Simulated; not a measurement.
BaF₂ (fluorite, Fm-3m) is relaxed with DFT-r²SCAN with PAW potentials. What lattice parameters of the conventional cell result?

a = 6.195 Å.

Is it a metal or does it have a gap at this level?

A gap of 7.41 eV, indirect.

Measured, for comparison: gap (eV) 10.50 [temperature not stated; as given in Andrés Aguado, Andrés Ayuela, José M. López et al., Journal of the Physical Society of Japan (1999), arXiv:cond-mat/9901145] against 7.41 (7.40 with spin–orbit coupling); HSE06 8.76. The calculation is for a static lattice.

The cell was relaxed with r²SCAN under the symmetry of its start. Scalar-relativistic: spin–orbit coupling is off unless named, which matters more the heavier the elements.

Potentials: the earlier of the program's two PAW sets. The files were generated under PBE; for other functionals the program regenerates the frozen cores, and for LDA and PBEsol the local potential too.
